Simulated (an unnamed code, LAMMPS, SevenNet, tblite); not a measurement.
Ladder of methods for the elastic constant C11 of diamond

Reference value: 1081 GPa (measured, low temperature, zero-point motion not removed; as tabulated in Tanner et al. (2021), arXiv:2110.11888).

| level (code) | value (GPa) | cell (Å³/atom) | difference (%) |
|---|---|---|---|
| LCBOP C.lcbop (LAMMPS) | 1066 | 5.66 | -1.4 |
| GFN1-xTB (tblite) | 1067 | 5.57 | -1.3 |
| SevenNet-l3i5 | 812 | 5.69 | -25 |
| LDA (unnamed code) | 1105 | 5.51 | +2.2 |
| PBE (unnamed code) | 1051 | 5.70 | -2.8 |
| PBEsol (unnamed code) | 1071 | 5.61 | -0.9 |
| PBE-D3(BJ) (unnamed code) | 1068 | 5.63 | -1.2 |
| r²SCAN (unnamed code) | 1112 | 5.64 | +2.9 |
| PBE0 (unnamed code) | 1138 | 5.57 | +5.3 |

Once the reference is moved by up to 5.0 % (a margin picked here for doubts on the reference and the settings, and for temperature and zero-point motion) and values within 1.7 % count as equal, the nearest can be PBEsol (-0.9 %), PBE-D3(BJ) (-1.2 %), GFN1-xTB (-1.3 %), LCBOP C.lcbop (-1.4 %), LDA (+2.2 %), PBE (-2.8 %), r²SCAN (+2.9 %) or PBE0 (+5.3 %). Among them SevenNet-l3i5 (-25 %) misses by most.

The measured value isn't corrected to a static lattice, so vibrations enter the comparison.  GFN1-xTB: the method was fitted mainly to molecules. GFN1-xTB: the run uses a supercell at the zone centre in place of a k mesh. PBE-D3(BJ): the dispersion coefficients are held fixed in the derivatives. Each level is taken at its own relaxed cell. Cutoffs and k meshes differ between the levels. The unnamed code's density-functional and Hartree–Fock values are scalar-relativistic unless marked +SOC, with PAW data made under PBE.

Empirical potentials (LCBOP C.lcbop) are fitted to chosen data: where that held the value shown, agreement is built in, and what lay outside the fit can be far off. Machine-learned potentials (SevenNet-l3i5) are trained on DFT data: a solid inside that data is no test of them.

Differences are worked out from the printed values.

The unnamed code is a quantum-chemistry and plane-wave program.
